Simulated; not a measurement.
Sb$_{2}$Pt:
```xyz
12
Lattice="6.5531 0.0000 0.0000 0.0000 6.5531 0.0000 0.0000 0.0000 6.5531" Properties=species:S:1:pos:R:3 pbc="T T T"
Pt     0.0000     0.0000     0.0000
Pt     3.2765     0.0000     3.2765
Pt     3.2765     3.2765     0.0000
Pt     0.0000     3.2765     3.2765
Sb     2.4570     2.4570     2.4570
Sb     0.8195     4.0961     5.7336
Sb     5.7336     0.8195     4.0961
Sb     4.0961     5.7336     0.8195
Sb     4.0961     4.0961     4.0961
Sb     5.7336     2.4570     0.8195
Sb     0.8195     5.7336     2.4570
Sb     2.4570     0.8195     5.7336
```

Relaxed with PBE. Special points in fractions of this cell's reciprocal vectors: Γ (0.000, 0.000, 0.000); X (0.000, 0.500, 0.000); M (0.500, 0.500, 0.000); R (0.500, 0.500, 0.500); X1 (0.500, 0.000, 0.000).

**Question.** List the band energies nearest the Fermi level at these points for plane-wave PAW PBE with spin–orbit coupling.

**Answer.** In eV from the Fermi level; about four levels below and three above (degenerate sets whole), none deeper than 8.9 eV; points with the same levels are listed once.

| k | below | above |
|---|---|---|
| Γ | -0.06 -0.06 -0.06 -0.06 | 0.05 0.05 0.96 0.96 |
| X | -0.66 -0.66 -0.66 -0.66 | 0.74 0.74 0.74 0.74 |
| M | -0.67 -0.67 -0.67 -0.67 | 1.55 1.55 1.55 1.55 |
| R | -0.20 -0.20 -0.20 -0.20 -0.20 -0.20 -0.06 -0.06 | 2.45 2.45 2.46 2.46 2.46 2.46 2.46 2.46 |

Space group Pa-3. Symmetry was held in the PBE relaxation. No spin polarisation was allowed. The measured gap is 0.11 eV (0 K or low temperature; as given in Y. Saeed, N. Singh, D. Parker et al., Journal of Applied Physics (2013), arXiv:1402.4256), which this level misses.

Potentials: the later of the program's two PAW sets.
